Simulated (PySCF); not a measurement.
# C2H4O (acetaldehyde) at wB97X-V/ANO-RCC-VDZP (sfX2C, nlc grid 1)

What is the vertical ionisation energy of C2H4O (acetaldehyde) at wB97X-V/ANO-RCC-VDZP (sfX2C, nlc grid 1)? The job is set up through a Python script.

The calculation is run with PySCF 2.14.0.

**What is known from experiment.**

Acetaldehyde has been measured as a gas and as a molecule held in cold ices. Rotational constants have been determined for the doubly deuterated species CHD₂CHO in its ground vibrational state, by millimetre and submillimetre spectroscopy of low-pressure gas at room temperature. For the Out configuration, of $C_1$ symmetry, $A = 45141.6390(39)$, $B = 9176.20044(90)$ and $C = 8187.14615(81)$ MHz; for the higher-energy In configuration, of $C_s$ symmetry, $A = 47940.4115(57)$, $B = 8778.6906(14)$ and $C = 8175.0645(13)$ MHz [1].

In the singly deuterated species CH₂DCHO, the Out configuration lies above the In configuration by $15.55866(4)$ cm$^{-1}$, a value quoted from earlier work [1]. This is purely a difference in zero-point energy: a static calculation gives the two configurations the same energy.

The infrared bands come from ices, so the surroundings may shift them from their gas-phase positions. The C=O stretch lies at $1732.2$ cm$^{-1}$ in CO ice at 15 K [2], and at $1728$ cm$^{-1}$ for acetaldehyde formed in ultraviolet-irradiated CO:CH₄ ice, where a contribution from formaldehyde was assumed to be absent because none was seen on desorption [4]. In CH₃CH¹⁸O, formed in a reactive ice at 10 K, it lies at $1677$ cm$^{-1}$ [3], mainly because of the heavier oxygen.

The band of the symmetric CH₃ deformation mixed with CH wagging is at $1349.4$ cm$^{-1}$ in CO ice at 15 K [2]. In CH₃CH¹⁸O the CH₃ deformation is at $1351$ cm$^{-1}$ and the C–C stretch at $1133$ cm$^{-1}$, both within 1 cm$^{-1}$ of their positions in the main isotopologue [3].

In photoionisation mass spectrometry of the gas formed during CO₂ hydrogenation over activated CuFeO₂, the signal at $m/z = 44$ has an inflection at a photon energy of $10.25$ eV, assigned to acetaldehyde after other species of that mass were excluded [5]. The inflection served to identify the molecule and is not a precise ionisation energy.

Sources

[1] "Millimetre and sub-millimetre spectroscopy of doubly deuterated acetaldehyde (CHD2CHO) and first detection towards IRAS 16293-2422" (2023, arXiv:2301.06315)
[2] "Infrared spectra of complex organic molecules in astronomically relevant ice matrices. I. Acetaldehyde, ethanol, and dimethyl ether" (2017, arXiv:1712.04796)
[3] "Formation of complex molecules in translucent clouds: Acetaldehyde, vinyl alcohol, ketene, and ethanol via nonenergetic processing of C2H2 ice" (2020, arXiv:2002.06971)
[4] "Formation of NH2CHO and CH3CHO upon UV photoprocessing of interstellar ice analogs" (2020, arXiv:2004.01151)
[5] "Ambient-pressure hydrogenation of CO2 into long-chain olefins" (2022, doi:10.1038/s41467-022-29971-5)

This is context; the session makes no direct comparison.

## (1) The structure to begin with

C2H4O: 7 atoms, total charge 0, spin state singlet. As SMILES, `CC=O`. Geometry: relaxed at PBE0-D4/def2-TZVP.

Bond lengths: C1–C2 1.494 Å, C2–O3 1.200 Å, C1–H4 1.095 Å, C1–H5 1.089 Å, C1–H6 1.095 Å, C2–H7 1.113 Å. Angles: C1–C2–O3 124.8°, C1–C2–H7 115.0°, O3–C2–H7 120.2°, C2–C1–H4 109.4°, C2–C1–H5 110.9°, C2–C1–H6 109.4°, H4–C1–H5 110.2°, H4–C1–H6 106.5°, H5–C1–H6 110.2°.

## (2) The energy at wB97X-V/ANO-RCC-VDZP (sfX2C, nlc grid 1)

calc.py

```python
from pyscf import gto, dft

mol = gto.M(
    atom='''
C   -0.499870   0.318980  -0.256180
C    0.667960  -0.423170   0.307880
O    1.559240  -0.892950  -0.343730
H   -1.426940  -0.181110   0.041630
H   -0.436060   0.378160  -1.341720
H   -0.535360   1.324010   0.176110
H    0.671030  -0.523920   1.416030
''',
    max_memory=1860,
    basis='ano-rcc-vdzp',
    charge=0,
    verbose=4,
)

mf = dft.RKS(mol, xc='wb97x-v')
mf = mf.x2c()
mf.grids.level = 4
mf.nlcgrids.level = 1
mf.conv_tol = 1e-10
mf.kernel()
if not mf.converged:
    mf = mf.newton().run(mf.mo_coeff, mf.mo_occ)

e_final = mf.e_tot
print(f'total energy: {e_final:.8f} hartree')
```

Command:

```console
$ OMP_NUM_THREADS=1 python calc.py
```

The program printed:

```text
PySCF version 2.14.0

[INPUT] num. atoms = 7
[INPUT] num. electrons = 24
[INPUT] charge = 0
[INPUT] spin (= nelec alpha-beta = 2S) = 0
[INPUT] symmetry False subgroup None
[INPUT] Mole.unit = angstrom
[INPUT] Symbol           X                Y                Z      unit          X                Y                Z       unit  Magmom
[INPUT]  1 C     -0.499870000000   0.318980000000  -0.256180000000 AA   -0.944617397886   0.602784839214  -0.484110038591 Bohr   0.0
[INPUT]  2 C      0.667960000000  -0.423170000000   0.307880000000 AA    1.262261462164  -0.799675404132   0.581808879231 Bohr   0.0
[INPUT]  3 O      1.559240000000  -0.892950000000  -0.343730000000 AA    2.946536562467  -1.687430942930  -0.649555560797 Bohr   0.0
[INPUT]  4 H     -1.426940000000  -0.181110000000   0.041630000000 AA   -2.696525796187  -0.342248298420   0.078669298566 Bohr   0.0
[INPUT]  5 H     -0.436060000000   0.378160000000  -1.341720000000 AA   -0.824033973878   0.714618831266  -2.535483335851 Bohr   0.0
[INPUT]  6 H     -0.535360000000   1.324010000000   0.176110000000 AA   -1.011683778047   2.502016286185   0.332799667797 Bohr   0.0
[INPUT]  7 H      0.671030000000  -0.523920000000   1.416030000000 AA    1.268062921367  -0.990065311182   2.675908884168 Bohr   0.0

nuclear repulsion = 69.9981840959769
number of shells = 17
number of NR pGTOs = 263
number of NR cGTOs = 62
basis = ano-rcc-vdzp
ecp = {}

******** <class 'pyscf.x2c.sfx2c1e.sfX2C1eRKS'> ********
method = sfX2C1eRKS
initial guess = minao
damping factor = 0
level_shift factor = 0
DIIS = <class 'pyscf.scf.diis.CDIIS'>
diis_start_cycle = 1
diis_space = 8
diis_damp = 0
SCF conv_tol = 1e-10
SCF conv_tol_grad = None
SCF max_cycles = 50
direct_scf = True
direct_scf_tol = 1e-13
XC library pyscf.dft.libxc version 7.0.0
    S. Lehtola, C. Steigemann, M. J.T. Oliveira, and M. A.L. Marques.,  SoftwareX 7, 1–5 (2018)
XC functionals = wb97x-v
    N. Mardirossian and M. Head-Gordon.,  Phys. Chem. Chem. Phys. 16, 9904-9924 (2014)
radial grids:
    Treutler-Ahlrichs [JCP 102, 346 (1995); DOI:10.1063/1.469408] (M4) radial grids

becke partition: Becke, JCP 88, 2547 (1988); DOI:10.1063/1.454033
pruning grids: <function nwchem_prune>
grids dens level: 4
symmetrized grids: False
atomic radii adjust function: <function treutler_atomic_radii_adjust>
** Following is NLC and NLC Grids **
NLC functional = wb97x-v
radial grids:
    Treutler-Ahlrichs [JCP 102, 346 (1995); DOI:10.1063/1.469408] (M4) radial grids

becke partition: Becke, JCP 88, 2547 (1988); DOI:10.1063/1.454033
pruning grids: <function nwchem_prune>
grids dens level: 1
symmetrized grids: False
atomic radii adjust function: <function treutler_atomic_radii_adjust>
small_rho_cutoff = 0

******** <class 'pyscf.x2c.sfx2c1e.SpinFreeX2CHelper'> ********
approx = 1e
xuncontract = 1
Set gradient conv threshold to 1e-05
Initial guess from minao.
tot grids = 148312
tot grids = 25432
init E= -154.189722610364
  HOMO = -0.324831268973882  LUMO = -0.0490472953280707  gap/eV = 7.50446
cycle= 1 E= -153.793237675846  delta_E= 0.396  |g|= 0.754  |ddm|= 3.48
  HOMO = -0.217522239148116  LUMO = 0.0552515581683033  gap/eV = 7.42255
cycle= 2 E= -153.678463519619  delta_E= 0.115  |g|= 1.14  |ddm|= 1.45
  HOMO = -0.35795859359621  LUMO = 0.0621049134929579  gap/eV = 11.43051
cycle= 3 E= -153.920720849733  delta_E= -0.242  |g|= 0.0419  |ddm|= 0.818
  HOMO = -0.362436793518063  LUMO = 0.0696986810598647  gap/eV = 11.75901
cycle= 4 E= -153.921198227319  delta_E= -0.000477  |g|= 0.0204  |ddm|= 0.0558
  HOMO = -0.363974658035315  LUMO = 0.0709120176232105  gap/eV = 11.83387
cycle= 5 E= -153.921317116179  delta_E= -0.000119  |g|= 0.00599  |ddm|= 0.0273
  HOMO = -0.364515273398071  LUMO = 0.0709006109362967  gap/eV = 11.84827
cycle= 6 E= -153.92133165287  delta_E= -1.45e-05  |g|= 0.00157  |ddm|= 0.0115
  HOMO = -0.364796628661762  LUMO = 0.0709405958618543  gap/eV = 11.85701
cycle= 7 E= -153.92133304403  delta_E= -1.39e-06  |g|= 0.000259  |ddm|= 0.0051
  HOMO = -0.364806151775682  LUMO = 0.0709467819518385  gap/eV = 11.85744
cycle= 8 E= -153.9213330726  delta_E= -2.86e-08  |g|= 4.82e-05  |ddm|= 0.000666
  HOMO = -0.364822883332661  LUMO = 0.0709474327132653  gap/eV = 11.85791
cycle= 9 E= -153.921333073339  delta_E= -7.39e-10  |g|= 1.42e-05  |ddm|= 9.52e-05
  HOMO = -0.364820197724844  LUMO = 0.0709481998161043  gap/eV = 11.85786
cycle= 10 E= -153.921333073409  delta_E= -7.04e-11  |g|= 2.12e-06  |ddm|= 2.71e-05
  HOMO = -0.364820681148521  LUMO = 0.0709481761612312  gap/eV = 11.85787
Extra cycle  E= -153.921333073413  delta_E= -3.33e-12  |g|= 9.3e-07  |ddm|= 8.34e-06
converged SCF energy = -153.921333073413
total energy: -153.92133307 hartree
```

Wall time 81 s (1 thread of Arm Neoverse V2, shared host); peak memory 0.32 GiB.

## (3) The doublet cation, same level

run.py

```python
from pyscf import gto, dft

mol = gto.M(
    atom='''
C       -0.499870       0.318980      -0.256180
C        0.667960      -0.423170       0.307880
O        1.559240      -0.892950      -0.343730
H       -1.426940      -0.181110       0.041630
H       -0.436060       0.378160      -1.341720
H       -0.535360       1.324010       0.176110
H        0.671030      -0.523920       1.416030
''',
    verbose=3,
    max_memory=1860,
    spin=1,
    basis='ano-rcc-vdzp',
    charge=1,
)

calc0 = dft.UKS(mol, xc='wb97x-v')
calc0 = calc0.sfx2c1e()
calc0.nlcgrids.level = 1
calc0.conv_tol = 1e-10
calc0.grids.level = 4
calc0.kernel()
if not calc0.converged:
    calc0 = calc0.newton().run(calc0.mo_coeff, calc0.mo_occ)

e_final = calc0.e_tot
print(f'total energy: {e_final:.8f} hartree')
```

Command:

```console
$ OMP_NUM_THREADS=1 python run.py
```

The program printed:

```text
WARN: HOMO -0.324831268973882 >= LUMO -0.32483126897388

converged SCF energy = -153.547711753362  <S^2> = 0.75760748  2S+1 = 2.0075931
total energy: -153.54771175 hartree
```

Run time: 2 min. Hardware: 1 thread of Arm Neoverse V2, shared host; peak memory 0.33 GiB.

## (4) Summary of results

Level: wB97X-V/ANO-RCC-VDZP (sfX2C, nlc grid 1).

| quantity | value |
| --- | --- |
| singlet C2H4O: total energy | -153.92133 Eh |
| singlet C2H4O: dipole moment | 2.92 D |
| singlet C2H4O: HOMO energy | -9.93 eV |
| singlet C2H4O: LUMO energy | 1.93 eV |
| singlet C2H4O: HOMO–LUMO gap | 11.86 eV |
| doublet cation: total energy | -153.54771 Eh |
| doublet cation: HOMO energy (highest over α and β) | -20.15 eV |
| doublet cation: LUMO energy (lowest over α and β) | -10.41 eV |
| doublet cation: ⟨S²⟩ | 0.758 |
| vertical ionisation energy (to the doublet cation) | 10.167 eV |

What this shows: Removing an electron at fixed nuclei costs 10.17 eV (234 kcal/mol). The negative HOMO energy of the first species, 9.93 eV, lies 0.24 eV below that difference. Mulliken charges (singlet C2H4O) run from -0.31 on O3 to +0.37 on C2. Mulliken charges (doublet cation) run from -0.00 on H5 to +0.49 on C2.
